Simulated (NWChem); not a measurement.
# B3LYP/6-31G(d) (Cartesian functions) run of CH6Si (methylsilane)

What is the energy change on altering one bond length of CH6Si (methylsilane) at B3LYP/6-31G* (Cartesian functions)? 

The calculation is run with NWChem 7.3.0.

5 further runs of the same task are left out: 2 that didn't finish, 3 set aside as unsound or not needed. Runs told in other sessions of the task aren't counted.

**The experiment to reproduce.**

NIST CCCBDB quotes, for the gas: dipole moment 0.74 D.

How close the calculation comes is told below.

### Step 1. Starting point

CH6Si: 8 atoms, total charge 0, spin state singlet. SMILES: `C[SiH3]`. Geometry: relaxed at PBE0-D4/def2-TZVP.

Bond lengths: C1–Si2 1.871 Å, C1–H3 1.092 Å, C1–H4 1.092 Å, C1–H5 1.092 Å, Si2–H6 1.488 Å, Si2–H7 1.488 Å, Si2–H8 1.488 Å. Some angles: C1–Si2–H6 110.7°, C1–Si2–H7 110.7°, C1–Si2–H8 110.7°, Si2–C1–H3 110.8°, Si2–C1–H4 110.8°, Si2–C1–H5 110.8°, H6–Si2–H7 108.2°, H6–Si2–H8 108.2°, H7–Si2–H8 108.2°, H3–C1–H4 108.1°.

### Step 2. Energy and forces at B3LYP/6-31G(d) (Cartesian functions)

File ch6si.nw:

```
start ch6si
memory total 2200 mb
geometry noautosym nocenter noautoz
C     -0.181500     0.239740    -0.940300
Si     0.162420    -0.214550     0.841500
H     -1.240470     0.112510    -1.175580
H      0.395470    -0.391420    -1.619800
H      0.086600     1.280720    -1.133860
H     -0.624960     0.646220     1.765390
H      1.605560    -0.040010     1.159870
H     -0.203110    -1.633210     1.102780
end
basis
* library 6-31G*
end
dft
xc b3lyp
grid xfine
convergence energy 1e-08
iterations 100
mulliken
print medium
end
task dft gradient
```

Command:

```sh
$ nwchem ch6si.nw > ch6si.out
```

Output, shortened:

```text
[...]
          Wavefunction type:  closed shell.
          No. of atoms     :     8
          No. of electrons :    26
[...]
          Charge           :     0
          Spin multiplicity:     1
[...]
          AO basis - number of functions:    46
[...]
              XC Information
              --------------
                         B3LYP Method XC Potential
                     Hartree-Fock (Exact) Exchange  0.200
                        Slater Exchange Functional  0.800 local
                    Becke 1988 Exchange Functional  0.720 non-local
              Lee-Yang-Parr Correlation Functional  0.810
                  VWN I RPA Correlation Functional  0.190 local
[...]
 d= 0,ls=0.0,diis     1   -331.1914142628 -3.94D+02  9.52D-03  2.09D-01     2.3
[...]
 d= 0,ls=0.0,diis     8   -331.2107265694 -6.10D-11  5.16D-08  4.29D-12    14.9
         Total DFT energy =     -331.210726569369
      One electron energy =     -580.666518214402
           Coulomb energy =      215.200027488932
    Exchange-Corr. energy =      -28.592896380372
 Nuclear repulsion energy =       62.848660536473
[...]
      Total Density - Mulliken Population Analysis
     ---------------------------------------------
    Atom       Charge   Shell Charges
 -----------   ------   -------------------------------------------------------
    1 C    6     6.66   1.99  0.67  2.14  0.68  1.16  0.02
    2 Si  14    13.63   2.00  1.99  5.96  1.02  1.90  0.25  0.37  0.13
    3 H    1     0.83   0.52  0.31
    4 H    1     0.83   0.52  0.31
    5 H    1     0.83   0.52  0.31
    6 H    1     1.07   0.51  0.56
    7 H    1     1.07   0.51  0.56
    8 H    1     1.07   0.51  0.56
[...]
  wavefunction    = closed shell
                         DFT ENERGY GRADIENTS
    atom               coordinates                        gradient
                 x          y          z           x          y          z
   1 C      -0.342985   0.453043  -1.776909    0.000478  -0.000640   0.002500
   2 Si      0.306929  -0.405441   1.590204   -0.000930   0.001228  -0.004813
   3 H      -2.344148   0.212613  -2.221524    0.001960   0.000049   0.001081
   4 H       0.747330  -0.739677  -3.060978   -0.000865   0.000916   0.001847
   5 H       0.163650   2.420210  -2.142685   -0.000331  -0.001966   0.001008
   6 H      -1.181003   1.221179   3.336103    0.000156  -0.000153  -0.000665
   7 H       3.034068  -0.075608   2.191836   -0.000500   0.000050  -0.000487
   8 H      -0.383822  -3.086319   2.083952    0.000032   0.000517  -0.000471
[...]
```

Wall time 19 s (1 thread of Intel Xeon at 2.60GHz (Ice Lake), shared host); peak memory 0.14 GiB.

### Step 3. The distorted shape: the energy at B3LYP/6-31G(d) (Cartesian functions)

File run.py:

```python
from ase import Atoms
from ase.calculators.nwchem import NWChem

mol = Atoms(['C', 'Si', 'H', 'H', 'H', 'H', 'H', 'H'], positions=[
    [-0.456629, 0.603163, -2.365704],
    [0.162420, -0.214550, 0.841500],
    [-1.515599, 0.475933, -2.600984],
    [0.120341, -0.027997, -3.045204],
    [-0.188529, 1.644143, -2.559264],
    [-0.624960, 0.646220, 1.765390],
    [1.605560, -0.040010, 1.159870],
    [-0.203110, -1.633210, 1.102780],
])

calc = NWChem(
    label='ch6si',
    theory='dft',
    memory='2200 mb',
    basis='6-31G*',
    dft={'xc': 'b3lyp', 'mult': '1', 'grid': 'xfine', 'convergence': 'energy 1e-08', 'iterations': '100', 'mulliken': None},
    task='energy',
)
mol.calc = calc

print("Total energy (eV):", round(mol.get_potential_energy(), 6))
print("dipole (e A):", mol.get_dipole_moment().round(4))
```

Command:

```sh
$ export ASE_NWCHEM_COMMAND="nwchem PREFIX.nwi > PREFIX.nwo"
$ python run.py
```

Output:

```text
Total energy (eV): -9008.868584
dipole (e A): [-0.0071  0.0094 -0.0367]
```

The calculator wrote ch6si.nwi:

```
title "ch6si"

permanent_dir ch6si

scratch_dir ch6si

start ch6si

geometry units angstrom nocenter noautosym noautoz
  C  -4.5662900000000001e-01 6.0316300000000000e-01 -2.3657040000000000e+00
  Si 1.6242000000000001e-01 -2.1454999999999999e-01 8.4150000000000003e-01
  H  -1.5155989999999999e+00 4.7593299999999999e-01 -2.6009840000000000e+00
  H  1.2034100000000000e-01 -2.7997000000000001e-02 -3.0452040000000000e+00
  H  -1.8852900000000000e-01 1.6441429999999999e+00 -2.5592640000000002e+00
  H  -6.2495999999999996e-01 6.4622000000000002e-01 1.7653900000000000e+00
  H  1.6055600000000001e+00 -4.0009999999999997e-02 1.1598700000000000e+00
  H  -2.0311000000000001e-01 -1.6332100000000001e+00 1.1027800000000001e+00
end

memory 2200 mb

basis noprint
   * library 6-31G*
end

dft
  xc b3lyp
  mult 1
  grid xfine
  convergence energy 1e-08
  iterations 100
  mulliken
end

task dft energy
```

ch6si.nwo, shortened:

```text
[...]
          Wavefunction type:  closed shell.
          No. of atoms     :     8
          No. of electrons :    26
[...]
          Charge           :     0
          Spin multiplicity:     1
[...]
          AO basis - number of functions:    46
[...]
              XC Information
              --------------
                         B3LYP Method XC Potential
                     Hartree-Fock (Exact) Exchange  0.200
                        Slater Exchange Functional  0.800 local
                    Becke 1988 Exchange Functional  0.720 non-local
              Lee-Yang-Parr Correlation Functional  0.810
                  VWN I RPA Correlation Functional  0.190 local
[...]
 d= 0,ls=0.0,diis     1   -331.0129356580 -3.78D+02  3.21D-02  2.94D-01     1.9
[...]
 d= 0,ls=0.0,diis    10   -331.0698167153 -3.52D-09  3.94D-07  1.18D-10    14.6
         Total DFT energy =     -331.069816715300
      One electron energy =     -549.489597974404
           Coulomb energy =      199.356153298354
    Exchange-Corr. energy =      -28.399931917781
 Nuclear repulsion energy =       47.463559878531
[...]
      Total Density - Mulliken Population Analysis
     ---------------------------------------------
    Atom       Charge   Shell Charges
 -----------   ------   -------------------------------------------------------
    1 C    6     6.50   1.99  0.70  1.94  0.74  1.11  0.01
    2 Si  14    13.84   2.00  1.99  5.96  1.09  1.77  0.36  0.59  0.07
    3 H    1     0.84   0.52  0.32
    4 H    1     0.84   0.52  0.32
    5 H    1     0.84   0.52  0.32
    6 H    1     1.05   0.50  0.54
    7 H    1     1.05   0.50  0.54
    8 H    1     1.05   0.50  0.54
[...]
```

It took 16 s on 1 thread of Intel Xeon at 2.60GHz (Ice Lake), shared host; peak memory 0.14 GiB.

### Step 4. Results

At B3LYP/6-31G* (Cartesian functions):

```
                                                          quantity          value
                                         first shape: total energy  -331.21073 Eh
                                        first shape: dipole moment         0.83 D
                                          first shape: HOMO energy       -8.84 eV
                                          first shape: LUMO energy        1.12 eV
                                        first shape: HOMO–LUMO gap        9.97 eV
                             first shape: largest force on an atom     0.260 eV/Å
                                     distorted shape: total energy  -331.06982 Eh
                                    distorted shape: dipole moment         0.19 D
                                      distorted shape: HOMO energy       -6.10 eV
                                      distorted shape: LUMO energy       -2.95 eV
                                    distorted shape: HOMO–LUMO gap        3.15 eV
energy change with the C1–Si2 bond stretched from 1.871 to 3.367 Å       3.834 eV
```

One bond (distorted shape) is far stretched, which a spin-restricted single reference describes badly; a broken-symmetry solution may lie lower. With the C1–Si2 bond stretched from 1.871 to 3.367 Å the energy rises by 3.83 eV (370 kJ/mol). The first shape isn't relaxed at this level, so the change isn't measured from a minimum. A restricted reference can't describe the breaking bond well at this length. The largest force (first shape) is 0.26 eV/Å: the shape isn't a stationary point for this species at this level. The measured dipole moment is 0.74 D (NIST CCCBDB); the computed value is 0.09 D (13 %) too high.
